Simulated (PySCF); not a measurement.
# N, N⁺, N²⁺, N³⁺: ionisation energies in dyall-av3z, part 3 of 4

Each state of nitrogen is computed at each level; their differences give the ionisation energy. How far do the methods differ?

PySCF 2.14.0; dyall-av3z, the spin-free X2C one-electron Hamiltonian (Gaussian nucleus). The scripts are equivalent inputs of a driver's runs.

## (5) N⁺, continued

Level: MP2 (valence).

Input file input.py:

```python
from pyscf import gto, scf, dft, mp, cc
import basis_set_exchange as bse
mol = gto.M(atom="N 0 0 0", charge=1, spin=2, symmetry="D2h",
            basis=gto.basis.parse(bse.get_basis("dyall-av3z", elements=["N"], fmt="nwchem")),
            nucmod="G")
mf = scf.UHF(mol).sfx2c1e()
mf.irrep_nelec = {'Ag': (2, 2), 'B1u': (1, 0), 'B2u': (1, 0)}
mf.kernel()
mp.UMP2(mf, frozen=1).kernel()
```

The driver printed no log here.

CPU time 0.36 s on a shared host, the integrals not counted.

With 4 electrons correlated, the MP2 correlation energy is -0.07472 hartree (-0.01342 same spin, -0.06131 opposite spin); the SCS form gives -0.07804. Largest pairs of shells: 2s-2p -0.0457, 2s-2s -0.0215, 2p-2p -0.0075.

Radial density 4πr²ρ of N⁺ at UHF:

```tsv
r (bohr)	density	spin density
0.00309	0.0250	0.000
0.00520	0.0679	0.000
0.00875	0.181	0.000
0.0147	0.467	0.000
0.0248	1.14	0.001
0.0416	2.54	0.002
0.0700	4.85	0.007
0.118	7.11	0.026
0.198	6.79	0.112
0.333	3.51	0.419
0.561	2.21	1.096
0.943	3.19	1.544
1.59	1.80	0.828
2.67	0.222	0.107
4.49	0.00274	0.001
```

## (6) N²⁺: the ladder of methods

Level: UHF.

Input file input.py:

```python
from pyscf import gto, scf, dft, mp, cc
import basis_set_exchange as bse
mol = gto.M(atom="N 0 0 0", charge=2, spin=1, symmetry="D2h",
            basis=gto.basis.parse(bse.get_basis("dyall-av3z", elements=["N"], fmt="nwchem")),
            nucmod="G")
mf = scf.UHF(mol).sfx2c1e()
mf.irrep_nelec = {'Ag': (2, 2), 'B2u': (1, 0)}
mf.kernel()
```

Output:

```text
damping factor = 0
level_shift factor = 0
DIIS = <class 'pyscf.scf.diis.CDIIS'>
diis_start_cycle = 1
diis_space = 10
diis_damp = 0
SCF conv_tol = 1e-09
SCF conv_tol_grad = None
number electrons alpha = 3  beta = 2
cycle= 1 E= -52.849916584684  delta_E= -0.00388  |g|= 0.0253  |ddm|= 0.0285
cycle= 2 E= -52.8501612062351  delta_E= -0.000245  |g|= 0.00648  |ddm|= 0.00766
cycle= 3 E= -52.8501798102561  delta_E= -1.86e-05  |g|= 0.00021  |ddm|= 0.00281
cycle= 4 E= -52.8501798311679  delta_E= -2.09e-08  |g|= 9.55e-06  |ddm|= 0.000109
cycle= 5 E= -52.8501798312125  delta_E= -4.47e-11  |g|= 9.9e-07  |ddm|= 6.51e-06
converged SCF energy = -52.8501798312125  <S^2> = 0.75421285  2S+1 = 2.0042084
```

It used 2.3 s of CPU time after the integrals (shared host).

Orbital energies by shell (radii are means over both spins):

```tsv
shell	electrons	mean orbital energy (eV)	spread (eV)	rms radius (bohr)
1s α	1	-466.63	0	0.264
1s β	1	-465.40	0	0.264
2s α	1	-58.788	0	1.28
2s β	1	-54.168	0	1.28
2p α	1	-48.032	0	1.24
```

⟨S²⟩ = 0.754, ⟨L²⟩ = 2.01.

Spin-orbit constants on these orbitals (cm⁻¹; bare nucleus, screened nucleus, mean field): 2p 191.3, 136.6, 117.0. To first order in LS coupling the lowest level has J = 1/2 and lies 0.0145 eV below the centre of the term.

Level: LDA.

input.py, as changed from the run before:

```diff
@@ -5,3 +5,3 @@
             nucmod="G")
-mf = scf.UHF(mol).sfx2c1e()
+mf = dft.UKS(mol, xc="LDA,VWN").sfx2c1e()
 mf.irrep_nelec = {'Ag': (2, 2), 'B2u': (1, 0)}
```

Output:

```text
damping factor = 0
level_shift factor = 0
DIIS = <class 'pyscf.scf.diis.CDIIS'>
diis_start_cycle = 1
diis_space = 10
diis_damp = 0
SCF conv_tol = 1e-09
SCF conv_tol_grad = None
number electrons alpha = 3  beta = 2
XC functionals = LDA,VWN
    P. A. M. Dirac.,  Math. Proc. Cambridge Philos. Soc. 26, 376 (1930)
    F. Bloch.,  Z. Phys. 57, 545 (1929)
    S. H. Vosko, L. Wilk, and M. Nusair.,  Can. J. Phys. 58, 1200 (1980)
cycle= 1 E= -52.5096963264692  delta_E= -0.00614  |g|= 0.026  |ddm|= 0.0383
cycle= 2 E= -52.5097227580695  delta_E= -2.64e-05  |g|= 0.00305  |ddm|= 0.00367
cycle= 3 E= -52.5097236236436  delta_E= -8.66e-07  |g|= 0.000242  |ddm|= 0.000963
cycle= 4 E= -52.509723638934  delta_E= -1.53e-08  |g|= 1.35e-05  |ddm|= 0.000142
cycle= 5 E= -52.5097236389891  delta_E= -5.51e-11  |g|= 1.41e-07  |ddm|= 7.47e-06
converged SCF energy = -52.5097236389891  <S^2> = 0.75079097  2S+1 = 2.0007908
```

CPU time 0.5 s on a shared host, the integrals not counted.

Level: PBE.

input.py, as changed from the run before:

```diff
@@ -5,3 +5,3 @@
             nucmod="G")
-mf = dft.UKS(mol, xc="LDA,VWN").sfx2c1e()
+mf = dft.UKS(mol, xc="PBE").sfx2c1e()
 mf.irrep_nelec = {'Ag': (2, 2), 'B2u': (1, 0)}
```

Output:

```text
damping factor = 0
level_shift factor = 0
DIIS = <class 'pyscf.scf.diis.CDIIS'>
diis_start_cycle = 1
diis_space = 10
diis_damp = 0
SCF conv_tol = 1e-09
SCF conv_tol_grad = None
number electrons alpha = 3  beta = 2
XC functionals = PBE
    J. P. Perdew, K. Burke, and M. Ernzerhof.,  Phys. Rev. Lett. 77, 3865 (1996)
    J. P. Perdew, K. Burke, and M. Ernzerhof.,  Phys. Rev. Lett. 78, 1396 (1997)
    J. P. Perdew, K. Burke, and M. Ernzerhof.,  Phys. Rev. Lett. 77, 3865 (1996)
    J. P. Perdew, K. Burke, and M. Ernzerhof.,  Phys. Rev. Lett. 78, 1396 (1997)
cycle= 1 E= -52.9258192081101  delta_E= -0.00459  |g|= 0.0104  |ddm|= 0.0684
cycle= 2 E= -52.9258422698284  delta_E= -2.31e-05  |g|= 0.00098  |ddm|= 0.00329
cycle= 3 E= -52.9258425996265  delta_E= -3.3e-07  |g|= 0.000131  |ddm|= 0.000476
cycle= 4 E= -52.9258426051065  delta_E= -5.48e-09  |g|= 2.79e-05  |ddm|= 9.57e-05
cycle= 5 E= -52.9258426052849  delta_E= -1.78e-10  |g|= 3.01e-07  |ddm|= 1.49e-05
converged SCF energy = -52.9258426052849  <S^2> = 0.75136517  2S+1 = 2.0013647
```

It used 0.73 s of CPU time after the integrals (shared host).

Level: PBE0.

input.py, as changed from the run before:

```diff
@@ -5,3 +5,3 @@
             nucmod="G")
-mf = dft.UKS(mol, xc="PBE").sfx2c1e()
+mf = dft.UKS(mol, xc="PBE0").sfx2c1e()
 mf.irrep_nelec = {'Ag': (2, 2), 'B2u': (1, 0)}
```

Output:

```text
damping factor = 0
level_shift factor = 0
DIIS = <class 'pyscf.scf.diis.CDIIS'>
diis_start_cycle = 1
diis_space = 10
diis_damp = 0
SCF conv_tol = 1e-09
SCF conv_tol_grad = None
number electrons alpha = 3  beta = 2
XC functionals = PBE0
    C. Adamo and V. Barone.,  J. Chem. Phys. 110, 6158 (1999)
    M. Ernzerhof and G. E. Scuseria.,  J. Chem. Phys. 110, 5029 (1999)
cycle= 1 E= -52.9371376238405  delta_E= -0.00355  |g|= 0.0118  |ddm|= 0.0556
cycle= 2 E= -52.9371825916898  delta_E= -4.5e-05  |g|= 0.00164  |ddm|= 0.0042
cycle= 3 E= -52.9371836725555  delta_E= -1.08e-06  |g|= 7.11e-05  |ddm|= 0.000734
cycle= 4 E= -52.937183674432  delta_E= -1.88e-09  |g|= 6.72e-06  |ddm|= 3.8e-05
cycle= 5 E= -52.9371836744401  delta_E= -8.06e-12  |g|= 2.67e-07  |ddm|= 3.02e-06
converged SCF energy = -52.9371836744401  <S^2> = 0.75180908  2S+1 = 2.0018083
```

It used 1 s of CPU time after the integrals (shared host).

Level: r2SCAN.

input.py, as changed from the run before:

```diff
@@ -5,3 +5,3 @@
             nucmod="G")
-mf = dft.UKS(mol, xc="PBE0").sfx2c1e()
+mf = dft.UKS(mol, xc="R2SCAN").sfx2c1e()
 mf.irrep_nelec = {'Ag': (2, 2), 'B2u': (1, 0)}
```

Output:

```text
damping factor = 0
level_shift factor = 0
DIIS = <class 'pyscf.scf.diis.CDIIS'>
diis_start_cycle = 1
diis_space = 10
diis_damp = 0
SCF conv_tol = 1e-09
SCF conv_tol_grad = None
number electrons alpha = 3  beta = 2
XC functionals = R2SCAN
    J. W. Furness, A. D. Kaplan, J. Ning, J. P. Perdew, and J. Sun.,  J. Phys. Chem. Lett. 11, 8208-8215 (2020)
    J. W. Furness, A. D. Kaplan, J. Ning, J. P. Perdew, and J. Sun.,  J. Phys. Chem. Lett. 11, 9248-9248 (2020)
    J. W. Furness, A. D. Kaplan, J. Ning, J. P. Perdew, and J. Sun.,  J. Phys. Chem. Lett. 11, 8208-8215 (2020)
    J. W. Furness, A. D. Kaplan, J. Ning, J. P. Perdew, and J. Sun.,  J. Phys. Chem. Lett. 11, 9248-9248 (2020)
cycle= 1 E= -52.96181613514  delta_E= -0.0042  |g|= 0.0135  |ddm|= 0.0417
cycle= 2 E= -52.9618748370297  delta_E= -5.87e-05  |g|= 0.00184  |ddm|= 0.00483
cycle= 3 E= -52.9618760940661  delta_E= -1.26e-06  |g|= 5.72e-05  |ddm|= 0.000806
cycle= 4 E= -52.9618760950306  delta_E= -9.64e-10  |g|= 8.01e-06  |ddm|= 3.78e-05
converged SCF energy = -52.9618760950306  <S^2> = 0.75288523  2S+1 = 2.0028831
```

CPU time 1.3 s on a shared host, the integrals not counted.

Level: revPBE.

input.py, as changed from the run before:

```diff
@@ -5,3 +5,3 @@
             nucmod="G")
-mf = dft.UKS(mol, xc="R2SCAN").sfx2c1e()
+mf = dft.UKS(mol, xc="PBE_R,PBE").sfx2c1e()
 mf.irrep_nelec = {'Ag': (2, 2), 'B2u': (1, 0)}
```

Output:

```text
damping factor = 0
level_shift factor = 0
DIIS = <class 'pyscf.scf.diis.CDIIS'>
diis_start_cycle = 1
diis_space = 10
diis_damp = 0
SCF conv_tol = 1e-09
SCF conv_tol_grad = None
number electrons alpha = 3  beta = 2
XC functionals = PBE_R,PBE
    Y. Zhang and W. Yang.,  Phys. Rev. Lett. 80, 890 (1998)
    J. P. Perdew, K. Burke, and M. Ernzerhof.,  Phys. Rev. Lett. 77, 3865 (1996)
    J. P. Perdew, K. Burke, and M. Ernzerhof.,  Phys. Rev. Lett. 78, 1396 (1997)
cycle= 1 E= -52.9863979145717  delta_E= -0.0043  |g|= 0.00981  |ddm|= 0.0864
cycle= 2 E= -52.9864239855733  delta_E= -2.61e-05  |g|= 0.00108  |ddm|= 0.00348
cycle= 3 E= -52.9864244012798  delta_E= -4.16e-07  |g|= 0.000148  |ddm|= 0.000532
cycle= 4 E= -52.9864244077796  delta_E= -6.5e-09  |g|= 2.16e-05  |ddm|= 0.000103
cycle= 5 E= -52.9864244078726  delta_E= -9.29e-11  |g|= 3.21e-07  |ddm|= 9.84e-06
converged SCF energy = -52.9864244078726  <S^2> = 0.75148589  2S+1 = 2.0014853
```

It used 0.65 s of CPU time after the integrals (shared host).

Level: TPSSh.

input.py, as changed from the run before:

```diff
@@ -5,3 +5,3 @@
             nucmod="G")
-mf = dft.UKS(mol, xc="PBE_R,PBE").sfx2c1e()
+mf = dft.UKS(mol, xc="TPSSH").sfx2c1e()
 mf.irrep_nelec = {'Ag': (2, 2), 'B2u': (1, 0)}
```

Output:

```text
damping factor = 0
level_shift factor = 0
DIIS = <class 'pyscf.scf.diis.CDIIS'>
diis_start_cycle = 1
diis_space = 10
diis_damp = 0
SCF conv_tol = 1e-09
SCF conv_tol_grad = None
number electrons alpha = 3  beta = 2
XC functionals = TPSSH
    V. N. Staroverov, G. E. Scuseria, J. Tao, and J. P. Perdew.,  J. Chem. Phys. 119, 12129 (2003)
cycle= 1 E= -53.0066005813613  delta_E= -0.00326  |g|= 0.012  |ddm|= 0.065
cycle= 2 E= -53.0066449204008  delta_E= -4.43e-05  |g|= 0.00163  |ddm|= 0.00457
cycle= 3 E= -53.0066458047924  delta_E= -8.84e-07  |g|= 0.000154  |ddm|= 0.000736
cycle= 4 E= -53.0066458093085  delta_E= -4.52e-09  |g|= 5.74e-06  |ddm|= 6.51e-05
cycle= 5 E= -53.0066458093146  delta_E= -6.14e-12  |g|= 2.63e-07  |ddm|= 2.21e-06
converged SCF energy = -53.0066458093146  <S^2> = 0.75211282  2S+1 = 2.0021117
```

It used 1.5 s of CPU time after the integrals (shared host).

Level: BP86.

input.py, as changed from the run before:

```diff
@@ -5,3 +5,3 @@
             nucmod="G")
-mf = dft.UKS(mol, xc="TPSSH").sfx2c1e()
+mf = dft.UKS(mol, xc="B88,P86").sfx2c1e()
 mf.irrep_nelec = {'Ag': (2, 2), 'B2u': (1, 0)}
```

Output:

```text
damping factor = 0
level_shift factor = 0
DIIS = <class 'pyscf.scf.diis.CDIIS'>
diis_start_cycle = 1
diis_space = 10
diis_damp = 0
SCF conv_tol = 1e-09
SCF conv_tol_grad = None
number electrons alpha = 3  beta = 2
XC functionals = B88,P86
    A. D. Becke.,  Phys. Rev. A 38, 3098 (1988)
    J. P. Perdew.,  Phys. Rev. B 33, 8822 (1986)
cycle= 1 E= -52.9844352158202  delta_E= -0.0041  |g|= 0.009  |ddm|= 0.0499
cycle= 2 E= -52.9844560816625  delta_E= -2.09e-05  |g|= 0.00096  |ddm|= 0.00356
cycle= 3 E= -52.9844563929678  delta_E= -3.11e-07  |g|= 0.000184  |ddm|= 0.000517
cycle= 4 E= -52.9844564013008  delta_E= -8.33e-09  |g|= 1.47e-05  |ddm|= 9.74e-05
cycle= 5 E= -52.9844564013362  delta_E= -3.54e-11  |g|= 2.95e-07  |ddm|= 4.66e-06
converged SCF energy = -52.9844564013362  <S^2> = 0.75131451  2S+1 = 2.0013141
```

CPU time 0.56 s on a shared host, the integrals not counted.

Level: PBEsol.

input.py, as changed from the run before:

```diff
@@ -5,3 +5,3 @@
             nucmod="G")
-mf = dft.UKS(mol, xc="B88,P86").sfx2c1e()
+mf = dft.UKS(mol, xc="PBEsol").sfx2c1e()
 mf.irrep_nelec = {'Ag': (2, 2), 'B2u': (1, 0)}
```

Output:

```text
damping factor = 0
level_shift factor = 0
DIIS = <class 'pyscf.scf.diis.CDIIS'>
diis_start_cycle = 1
diis_space = 10
diis_damp = 0
SCF conv_tol = 1e-09
SCF conv_tol_grad = None
number electrons alpha = 3  beta = 2
XC functionals = PBEsol
    J. P. Perdew, A. Ruzsinszky, G. I. Csonka, O. A. Vydrov, G. E. Scuseria, L. A. Constantin, X. Zhou, and K. Burke.,  Phys. Rev. Lett. 100, 136406 (2008)
    J. P. Perdew, A. Ruzsinszky, G. I. Csonka, O. A. Vydrov, G. E. Scuseria, L. A. Constantin, X. Zhou, and K. Burke.,  Phys. Rev. Lett. 100, 136406 (2008)
cycle= 1 E= -52.7186871294839  delta_E= -0.00451  |g|= 0.0154  |ddm|= 0.0594
cycle= 2 E= -52.7187069632947  delta_E= -1.98e-05  |g|= 0.0016  |ddm|= 0.00322
cycle= 3 E= -52.7187072763367  delta_E= -3.13e-07  |g|= 0.000173  |ddm|= 0.000479
cycle= 4 E= -52.71870728413  delta_E= -7.79e-09  |g|= 2.39e-05  |ddm|= 9.18e-05
cycle= 5 E= -52.7187072842874  delta_E= -1.57e-10  |g|= 2.65e-07  |ddm|= 1.34e-05
converged SCF energy = -52.7187072842874  <S^2> = 0.75117678  2S+1 = 2.0011764
```

It used 0.57 s of CPU time after the integrals (shared host).

## (7) N²⁺, continued

Level: MP2 (valence).

input.py, as its differences from that of step 6:

```diff
@@ -5,4 +5,5 @@
             nucmod="G")
-mf = dft.UKS(mol, xc="PBEsol").sfx2c1e()
+mf = scf.UHF(mol).sfx2c1e()
 mf.irrep_nelec = {'Ag': (2, 2), 'B2u': (1, 0)}
 mf.kernel()
+mp.UMP2(mf, frozen=1).kernel()
```

This step left no log, only its results.

CPU time 0.28 s on a shared host, the integrals not counted.

With 3 electrons correlated, the MP2 correlation energy is -0.05927 hartree (-0.00392 same spin, -0.05535 opposite spin); the SCS form gives -0.06773. Largest pairs of shells: 2s-2s -0.0349, 2s-2p -0.0244, 2p-2p 0.0000.

(Continued in part 4 of 4.)
